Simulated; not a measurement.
# AlNH₂ (triplet): wave-function methods side by side, 6-31G, part 2 of 2

Gaussian basis; 6-31G, core rule «outside noble gas», up to 6 orbitals frozen.

**8. CCSDT(Q) on UHF**

in.yaml reads:

```yaml
crystal:
  periodic: [false, false, false]
  atoms:
    - {symbol: Al, position_ang: [0.000000, 0.000000, 0.686473]}
    - {symbol: N, position_ang: [0.000000, 0.000000, -1.084932]}
    - {symbol: H, position_ang: [0.000000, 0.833405, -1.649784]}
    - {symbol: H, position_ang: [0.000000, -0.833405, -1.649784]}
basis:
  gaussian: {orbitals: 6-31G}
magnetization: {spin_polarized: true, initial_magnetization: 2}
correlation: {method: ccsdt_q, electrons: outside_noble_gas}
```

Started as:

```console
> dft run in.yaml --threads 1 --pin off --events-out ev --progress --plain --max-ram 4096MiB --backend cpu
```

Standard output, cut to the lines that bear on the results:

```text
Functional definition: HF
  name "HF"
  cite "Fock, Z. Phys. 61, 126 (1930) doi:10.1007/BF01340294"
  parent pbe
[...]
572 factors; integrals over basis functions are off by at most 1.9e-7 eV
[...]
mean field -8093.63883465 eV, -297.4357411079 hartree, gradient 1.9e-6 eV, S^2 2.008545; 13 other end points of the search recorded, 0 dependent functions left out
determinant -8093.63883465 eV, -297.4357411079 hartree, with singles and doubles -8097.45175956 eV, -297.5758635139 hartree
determinant -8092.87229977 eV, -297.4075714706 hartree, with singles and doubles -8096.50940299 eV, -297.5412325489 hartree
determinant -8091.48670756 eV, -297.3566518961 hartree, with singles and doubles -8095.01124596 eV, -297.4861762933 hartree
determinant -8091.19461243 eV, -297.3459175980 hartree, with singles and doubles -8094.69793684 eV, -297.4746623956 hartree
determinant -8090.24392974 eV, -297.3109806536 hartree, with singles and doubles -8094.28516123 eV, -297.4594931715 hartree
6 core orbitals not correlated: weight in the atoms' cores, before any rotation towards them, 1.000 or more for the frozen orbitals, at most 0.000 for the correlated occupied ones
reference -8093.63883465 eV, -297.4357411079 hartree; 6, 4 occupied and 14, 16 virtual orbitals, 572 factors
second order -3.49680015 eV of doubles, -0.00000000 eV of singles
cycle   1  -3.60175979 eV  change   -1.0e-1 eV  update   7.4e-2
[...]
cycle  17  -3.90757849 eV  change    3.2e-7 eV  update   3.7e-7
perturbative correction -0.01291335 eV, -0.0004745569 hartree
Total energy: -8097.55932649 eV, -297.5798165257 hartree
```

Run time: 4.8 s. Hardware: 1 thread of AMD EPYC 7R13, shared host.

From the report: ⟨S²⟩ of the determinant 2.009 (pure triplet: 2.00); correlation -3.9205 eV; T1 0.022; largest double amplitude 0.06.

**9. CISDTQ**

Changes to in.yaml since step 8:

```diff
@@ -9,3 +9,3 @@
   gaussian: {orbitals: 6-31G}
-magnetization: {spin_polarized: true, initial_magnetization: 2}
-correlation: {method: ccsdt_q, electrons: outside_noble_gas}
+magnetization: {spin_polarized: false, initial_magnetization: 2}
+correlation: {active_space: {ras: {orbitals: [4, 2, 14], electrons: 10, max_holes: 4, max_particles: 4}, fixed_orbitals: true}}
```

Launched as before.

Standard output:

```text
Functional definition: HF
  name "HF"
  cite "Fock, Z. Phys. 61, 126 (1930) doi:10.1007/BF01340294"
  parent pbe
  exchange = exact_x
  correlation = 0
334 factors; integrals over basis functions are off by at most 2.4e-4 eV
mean field evaluation 1: about -8091.2921 eV, gradient 2.8e1 eV
mean field evaluation 2: about -8091.2945 eV, gradient 2.8e1 eV
mean field evaluation 4: about -8093.5614 eV, gradient 2.6e0 eV
mean field evaluation 8: about -8093.6156 eV, gradient 3.6e-4 eV
mean field evaluation 16: about -8091.4031 eV, gradient 7.9e-5 eV
mean field evaluation 32: about -8091.0952 eV, gradient 1.5e-4 eV
mean field evaluation 64: about -8092.8486 eV, gradient 6.0e-2 eV
mean field evaluation 96: about -8092.8486 eV, gradient 4.8e-5 eV
mean field -8093.61564361 eV, -297.4348888531 hartree, gradient 7.0e-6 eV, S^2 2.000000; 12 other end points of the search recorded, 0 dependent functions left out
reference -8093.61564361 eV, -297.4348888531 hartree; 12, 10 occupied and 14, 16 virtual orbitals, 334 factors
state -8097.54405478 eV, -297.5792553008 hartree
Total energy: -8097.54405478 eV, -297.5792553008 hartree
```

Wall time 18 s (1 thread of AMD EPYC 7R13, shared host).

From the report: 1,230,742 determinants.

**10. CCSDTQ on ROHF**

Changes to in.yaml since step 9:

```diff
@@ -10,2 +10,2 @@
 magnetization: {spin_polarized: false, initial_magnetization: 2}
-correlation: {active_space: {ras: {orbitals: [4, 2, 14], electrons: 10, max_holes: 4, max_particles: 4}, fixed_orbitals: true}}
+correlation: {method: ccsdtq, electrons: outside_noble_gas}
```

Started as:

```console
> dft run in.yaml --threads 2 --pin off --events-out ev --progress --plain --max-ram 24576MiB --backend cuda --devices 0, --max-vram 18GiB
```

Standard output, cut to the lines that bear on the results:

```text
Functional definition: HF
  name "HF"
  cite "Fock, Z. Phys. 61, 126 (1930) doi:10.1007/BF01340294"
  parent pbe
[...]
572 factors; integrals over basis functions are off by at most 1.9e-7 eV
[...]
mean field -8093.61579297 eV, -297.4348943417 hartree, gradient 7.6e-6 eV, S^2 2.000000; 13 other end points of the search recorded, 0 dependent functions left out
[...]
determinant -8093.61579297 eV, -297.4348943417 hartree, with singles and doubles -8097.45220902 eV, -297.5758800312 hartree
determinant -8092.84883561 eV, -297.4067091788 hartree, with singles and doubles -8096.50853095 eV, -297.5412005017 hartree
determinant -8091.40325321 eV, -297.3535850054 hartree, with singles and doubles -8095.01079470 eV, -297.4861597099 hartree
determinant -8091.09541034 eV, -297.3422719886 hartree, with singles and doubles -8094.69772527 eV, -297.4746546206 hartree
determinant -8090.18807120 eV, -297.3089278902 hartree, with singles and doubles -8094.28396633 eV, -297.4594492598 hartree
6 core orbitals not correlated: weight in the atoms' cores, before any rotation towards them, 1.000 or more for the frozen orbitals, at most 0.000 for the correlated occupied ones
reference -8093.61579297 eV, -297.4348943417 hartree; 6, 4 occupied and 14, 16 virtual orbitals, 572 factors
second order -3.48948465 eV of doubles, -0.00988771 eV of singles
cycle   1  -3.61371763 eV  change   -1.1e-1 eV  update   7.7e-2
[...]
cycle  18  -3.94077367 eV  change   -6.2e-7 eV  update   9.4e-7
Total energy: -8097.55656664 eV, -297.5797151029 hartree
```

Wall time 31 s (1 × H100 (card shared with other runs) with 2 threads of AMD EPYC 7R13, shared host); peak host memory 0.84 GiB.

From the report: correlation -3.9408 eV; T1 0.027; largest double amplitude 0.06.

**11. CCSDTQ on UHF**

Changes to in.yaml since step 10:

```diff
@@ -9,3 +9,3 @@
   gaussian: {orbitals: 6-31G}
-magnetization: {spin_polarized: false, initial_magnetization: 2}
+magnetization: {spin_polarized: true, initial_magnetization: 2}
 correlation: {method: ccsdtq, electrons: outside_noble_gas}
```

Launched as before.

Standard output, cut to the lines that bear on the results:

```text
Functional definition: HF
  name "HF"
  cite "Fock, Z. Phys. 61, 126 (1930) doi:10.1007/BF01340294"
  parent pbe
[...]
572 factors; integrals over basis functions are off by at most 1.9e-7 eV
[...]
mean field -8093.63883465 eV, -297.4357411079 hartree, gradient 1.9e-6 eV, S^2 2.008545; 13 other end points of the search recorded, 0 dependent functions left out
determinant -8093.63883465 eV, -297.4357411079 hartree, with singles and doubles -8097.45176102 eV, -297.5758635675 hartree
determinant -8092.87229977 eV, -297.4075714706 hartree, with singles and doubles -8096.50940449 eV, -297.5412326038 hartree
determinant -8091.48670756 eV, -297.3566518961 hartree, with singles and doubles -8095.01124842 eV, -297.4861763838 hartree
determinant -8091.19461243 eV, -297.3459175980 hartree, with singles and doubles -8094.69794009 eV, -297.4746625149 hartree
determinant -8090.24392974 eV, -297.3109806536 hartree, with singles and doubles -8094.28516267 eV, -297.4594932246 hartree
6 core orbitals not correlated: weight in the atoms' cores, before any rotation towards them, 1.000 or more for the frozen orbitals, at most 0.000 for the correlated occupied ones
reference -8093.63883465 eV, -297.4357411079 hartree; 6, 4 occupied and 14, 16 virtual orbitals, 572 factors
second order -3.49680015 eV of doubles, -0.00000000 eV of singles
cycle   1  -3.60176068 eV  change   -1.0e-1 eV  update   7.4e-2
[...]
cycle  18  -3.91813698 eV  change   -4.1e-7 eV  update   5.4e-7
Total energy: -8097.55697163 eV, -297.5797299860 hartree
```

It took 28 s on 1 × H100 (card shared with other runs) with 2 threads of AMD EPYC 7R13, shared host; peak host memory 0.84 GiB.

From the report: ⟨S²⟩ of the determinant 2.009 (pure triplet: 2.00); correlation -3.9181 eV; T1 0.022; largest double amplitude 0.06.

**12. Full CI**

Changes to in.yaml since step 11:

```diff
@@ -9,3 +9,3 @@
   gaussian: {orbitals: 6-31G}
-magnetization: {spin_polarized: true, initial_magnetization: 2}
-correlation: {method: ccsdtq, electrons: outside_noble_gas}
+magnetization: {spin_polarized: false, initial_magnetization: 2}
+correlation: {method: fci, electrons: outside_noble_gas}
```

Launched as before.

Standard output, cut to the lines that bear on the results:

```text
Functional definition: HF
  name "HF"
  cite "Fock, Z. Phys. 61, 126 (1930) doi:10.1007/BF01340294"
  parent pbe
[...]
572 factors; integrals over basis functions are off by at most 1.9e-7 eV
[...]
mean field -8093.61579297 eV, -297.4348943417 hartree, gradient 7.6e-6 eV, S^2 2.000000; 12 other end points of the search recorded, 0 dependent functions left out
[...]
determinant -8093.61579297 eV, -297.4348943417 hartree, with singles and doubles -8097.45218277 eV, -297.5758790665 hartree
determinant -8092.84883561 eV, -297.4067091788 hartree, with singles and doubles -8096.50850121 eV, -297.5411994090 hartree
determinant -8091.40325321 eV, -297.3535850054 hartree, with singles and doubles -8095.01074644 eV, -297.4861579365 hartree
determinant -8091.09541034 eV, -297.3422719886 hartree, with singles and doubles -8094.69767273 eV, -297.4746526898 hartree
6 core orbitals not correlated: weight in the atoms' cores, before any rotation towards them, 1.000 or more for the frozen orbitals, at most 0.000 for the correlated occupied ones
reference -8093.61579297 eV, -297.4348943417 hartree; 6, 4 occupied and 14, 16 virtual orbitals, 572 factors
state -8097.55685689 eV, -297.5797257694 hartree
Total energy: -8097.55685689 eV, -297.5797257694 hartree
```

Wall time 27 s (1 × H100 (card shared with other runs) with 2 threads of AMD EPYC 7R13, shared host); peak host memory 0.79 GiB.

From the report: 60,087,168 determinants, symmetry B2.

**13. Natural occupations**

Natural occupations of the FCI state about the gap (report; correlated orbitals 1 to 10): 1.981, 1.968, 1.962, 1.948, 0.999, 0.996, 0.044, 0.026, 0.025, 0.023. The count of effectively unpaired electrons, Σ n²(2 − n)², is 2.04; a single determinant of this spin has 2.

**14. All levels against the top one**

The yardstick is full CI for this spin, exact in this basis with these frozen cores. Rows without a time come out of other runs: HF, MP2 and CCSD of CCSD(T), CCSDT of CCSDT(Q).

```tsv
method	energy from the lowest RHF (meV)	from FCI (meV)	time
RHF	0.0	+3941.2	
UHF	-23.0	+3918.2	
RMP2	-3499.3	+441.9	
UMP2	-3519.8	+421.4	
CISD	-3633.7	+307.5	1.1 s
RCCSD	-3836.5	+104.7	
UCCSD	-3836.5	+104.7	
RCCSD(T)	-3919.1	+22.1	1.2 s
UCCSD(T)	-3919.8	+21.4	1.4 s
BCCD(T)	-3917.8	+23.4	1.5 s
RCCSDT	-3930.5	+10.7	
UCCSDT	-3930.8	+10.4	
CISDTQ	-3928.4	+12.8	18 s
RCCSDT(Q)	-3941.7	-0.5	5.5 s
UCCSDT(Q)	-3943.7	-2.5	4.8 s
RCCSDTQ	-3940.9	+0.3	31 s (GPU)
UCCSDTQ	-3941.3	-0.1	28 s (GPU)
FCI	-3941.2	0	27 s (GPU)
```

Some runs used a GPU and others CPU threads alone; cost is compared among the CPU runs only.

Among the levels timed on like hardware, those that no quicker one beats, quickest first: CISD (1.1 s, +307.5 meV); RCCSD(T) (1.2 s, +22.1 meV); UCCSD(T) (1.4 s, +21.4 meV); UCCSDT(Q) (4.8 s, -2.5 meV); RCCSDT(Q) (5.5 s, -0.5 meV).

With the free atoms at the same levels and basis (separate runs), the atomisation energy is 7.638 eV at FCI, 7.619 eV at RCCSD(T), 7.618 eV at UCCSD(T), 5.502 eV at RHF.

**15. Summary of results**

What follows sums up all 2 parts.

```
                         quantity                                                                                        value
         FCI below the RHF energy                                                                                   -3.9412 eV
                    RMP2 from FCI                                                                                   +441.9 meV
                    UMP2 from FCI                                                                                   +421.4 meV
                   RCCSD from FCI                                                                                   +104.7 meV
                RCCSD(T) from FCI                                                                                    +22.1 meV
                UCCSD(T) from FCI                                                                                    +21.4 meV
               RCCSDT(Q) from FCI                                                                                     -0.5 meV
               UCCSDT(Q) from FCI                                                                                     -2.5 meV
levels within 1 kcal/mol (43 meV)  RCCSD(T), UCCSD(T), BCCD(T), RCCSDT, UCCSDT, CISDTQ, RCCSDT(Q), UCCSDT(Q), RCCSDTQ, UCCSDTQ
                    T1 diagnostic                                                                                        0.028
   effectively unpaired electrons                                                                                         2.04
```

RCCSD(T) misses by +22.1 meV, 0.6 % of the correlation energy. UCCSDT(Q) falls below full CI: unrestricted runs freeze a spin-polarised core, another one than full CI's, and coupled cluster isn't variational. One determinant dominates. These misses are within one basis, not against nature; the frozen cores of restricted and unrestricted runs differ, which can shift their rows.

For cost: RCCSDT(Q) gets within 0.5 meV in 5.5 s; the quickest level in the cost chart, CISD, takes 1.1 s and misses by 307.5 meV.
